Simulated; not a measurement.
# SiH₃O (doublet): trial inputs and their diagnosis at a displaced geometry (v2)

2 inputs are run for SiH₃O (doublet) as typed; the log has to tell whether the result can be used and what must change.

The runs use an electronic-structure code, Gaussian basis; the settings change from run to run.

26 further runs of the same task are left out: 1 for a known fault of the program, 8 that didn't finish, 17 set aside as unsound or not needed.

## Step 1: The geometry

The geometry is a PBE0/def2-TZVP stationary point (not a proven minimum) with its atoms shifted at random (size 0.100 Å).

5 atoms, charge 0, spin multiplicity 2.

Atoms are counted from 1 here; the program's logs count them from 0.

Bond lengths: Si1–O2 1.632 Å, Si1–H3 1.477 Å, Si1–H4 1.428 Å, O2–H5 1.087 Å. Angles: O2–Si1–H3 115.3°, O2–Si1–H4 109.7°, H3–Si1–H4 110.9°, Si1–O2–H5 119.9°.

## Step 2: Input 1

Input file in.yaml:

```yaml
crystal:
  periodic: [false, false, false]
  atoms:
    - {symbol: Si, position_ang: [-0.026315, -0.030802, 0.576402]}
    - {symbol: O, position_ang: [-0.016074, 0.109499, -1.049774]}
    - {symbol: H, position_ang: [0.614548, -1.250670, 1.109061]}
    - {symbol: H, position_ang: [0.541140, 1.140740, 1.163791]}
    - {symbol: H, position_ang: [-0.167298, -0.769912, -1.670417]}
basis:
  gaussian: {orbitals: 6-31G}
magnetization: {spin_polarized: false, initial_magnetization: 1}
correlation: {active_space: {window: {electrons: 3, orbitals: 3}, states: [{multiplicity: 2, irrep: Sigma, weights: [1]}]}}
scf: {lower_state_search: off}
```

Launch:

```
$ dft run in.yaml --threads 1 --pin off --events-out ev --progress --plain --max-ram 2393MiB
```

What it wrote:

```text
Functional definition: HF
  name "HF"
  cite "Fock, Z. Phys. 61, 126 (1930) doi:10.1007/BF01340294"
  parent pbe
  exchange = exact_x
  correlation = 0
these checks for a lower state are left out or cut short: stability, starts, cluster_reference, orbital_swaps, neighbouring_geometries, increment
579 factors; integrals over basis functions are off by at most 7.0e-8 eV
mean field evaluation 1: about -9941.3033 eV, gradient 2.9e1 eV
mean field evaluation 2: about -9941.3073 eV, gradient 2.9e1 eV
mean field evaluation 4: about -9943.2462 eV, gradient 2.1e0 eV
mean field evaluation 8: about -9943.2700 eV, gradient 6.4e-2 eV
mean field -9943.27000605 eV, -365.4084329317 hartree, gradient 1.1e-6 eV, S^2 0.750000; 0 other end points of the search recorded, 0 dependent functions left out
reference -9943.27000605 eV, -365.4084329317 hartree; 13, 12 occupied and 15, 16 virtual orbitals, 579 factors
Error: the irrep Sigma is not accepted for these orbitals, which take A, or 1 to 1
```

Run time: 0.24 s. Hardware: 1 thread of Arm Neoverse V1, shared host.

Diagnosis: The run stopped with an error. The symmetry label isn't in the molecule's group. To mend it, name an irrep that the log lists.

## Step 3: Input 2

Input file in.yaml:

```yaml
crystal:
  periodic: [false, false, false]
  atoms:
    - {symbol: Si, position_ang: [-0.026315, -0.030802, 0.576402]}
    - {symbol: O, position_ang: [-0.016074, 0.109499, -1.049774]}
    - {symbol: H, position_ang: [0.614548, -1.250670, 1.109061]}
    - {symbol: H, position_ang: [0.541140, 1.140740, 1.163791]}
    - {symbol: H, position_ang: [-0.167298, -0.769912, -1.670417]}
basis:
  gaussian: {orbitals: cc-pVDZ}
magnetization: {spin_polarized: false, initial_magnetization: 1}
hamiltonian: {pseudopotentials: {relativity: none}}
correlation: {method: fic_mrcisd_q, electrons: outside_noble_gas}
output: {forces: true}
```

The command is unchanged.

What it wrote:

```text
Error: this correlation method needs an active space: name one as the reference
```

Wall time 0.03 s (1 thread of Arm Neoverse V1, shared host).

Diagnosis: The run was refused. This method needs an active space and has none. Cure: add an active_space block.

## Step 4: How the runs ended

| input | level | ended | cause | time |
| --- | --- | --- | --- | --- |
| 1 | CASSCF(3,3)/6-31G | stopped by an error | the symmetry label isn't in the molecule's group | 0.24 s |
| 2 | 'fic_mrcisd_q'/cc-pVDZ | refused | this method needs an active space and has none | 0.03 s |

1 stopped by an error, 1 refused.
